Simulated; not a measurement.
According to r²SCAN (plane waves, PAW), AlN in the zinc blende structure (F-43m) relaxes to a = 4.370 Å. Al has 4 nearest neighbours from 1.89 Å (tetrahedral); N has 4 nearest neighbours from 1.89 Å (tetrahedral). Its formation energy from the elements is -1.60 eV/atom, with no fitted shifts.

The Kohn–Sham gap is 3.93 eV (indirect). The valence maximum lies at Γ and the conduction minimum at X (3 equivalent valleys). HSE06 on the same cell gives 4.55 eV. The electron mass is 0.33, 0.33, 0.51 mₑ (principal values).

The bulk modulus is 210 GPa. The relaxed-ion elastic constants in GPa are C11 = 308, C12 = 162, C44 = 197. The elastic constants imply a Debye temperature near 962 K. Perturbation theory gives ε∞ = 4.26. Letting the ions move raises it to ε0 = 8.02. Born charges are Al +2.54, N -2.54 e. The phonon dispersion is stable (no imaginary branch). Without the LO–TO term the highest mode at Γ lies at 664 cm^-1. Bader charges are Al +2.48, N -2.48 e.

Measured, for comparison: gap (eV) 5.34 [temperature not stated; as given in Daiki Deguchi, Kazunori Sato, Hiori Kino et al., Japanese Journal of Applied Physics (2016), arXiv:1512.06930] against 3.93; HSE06 4.55. The calculation is for a static lattice.

The r²SCAN relaxation kept the symmetry of its start. The references are the lowest solids computed at this level, not always the standard phases (solids in place of the gases).

Potentials: the earlier of the program's two PAW sets. The files were generated under PBE; for other functionals the program regenerates the frozen cores, and for LDA and PBEsol the local potential too.
